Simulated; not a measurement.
Mo$_{2}$C in space group Pbcn (No. 60; Mo on 8d, C on 4c), the unnamed program at the r²SCAN level (PAW), all energies at zero smearing, with the estimated change up to a 700 eV cutoff added, with one set of potentials and settings (totals compare only within such a set). Cell of 12 atoms (8 Mo, 4 C): -40749.079 eV.

```tsv
element	reference phase	E (eV/atom)
Mo	Im-3m, 1 atoms in the cell	-4967.5975
C	P6_3/mmc, 4 atoms in the cell	-251.6711
```

Formation energy per atom, worked out: (-40749.079 − 8×(-4967.5975) − 4×(-251.6711))/12 = -0.135 eV/atom (-13 kJ per mol of atoms), at 0 K, without zero-point energy or fitted corrections.

Measured, for comparison: ΔH_f (eV/atom) -0.12 [room temperature; 298 K; as given in Amanda Wang, Ryan Kingsbury, Matthew McDermott et al., Scientific Reports (2021), doi:10.1038/s41598-021-94550-5] against -0.13. The calculation is for a static lattice.

The first step of the workflow began from a Materials Project structure, measured or hypothetical; the Crystallography Open Database files this formula in space group No. 60, but the cells were not matched. Whether it is the stable phase at ambient conditions was not checked. Symmetry was held in the r²SCAN relaxation; whether a distortion lowers the energy is not shown. The run is not spin-polarised. The references are the lowest solids computed at this level, not always the standard phases.

Potentials: the later of the program's two PAW sets.
